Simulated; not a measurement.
In PBE+D3(BJ) (plane waves, PAW), P in the black phosphorus structure (Cmce) relaxes to a = 3.323 Å, b = 10.198 Å, c = 4.160 Å. P has 3 nearest neighbours from 2.23 Å (trigonal pyramidal).

Electronic character: no gap, with almost no states at the Fermi level (zero-gap or semimetallic).

Measured, for comparison: gap (eV) 0.35 [temperature not stated; as given in arXiv:1807.05623] against 0.00; V (Å³/atom) 18.97 [temperature not stated; as given in S. Appalakondaiah, G. Vaitheeswaran, S. Lebègue et al., Physical Review B (2012), arXiv:1211.3512] against 17.62. The calculation is for a static lattice.

The cell was relaxed with PBE+D3(BJ) under the symmetry of its start.

Potentials: the earlier of the program's two PAW sets.
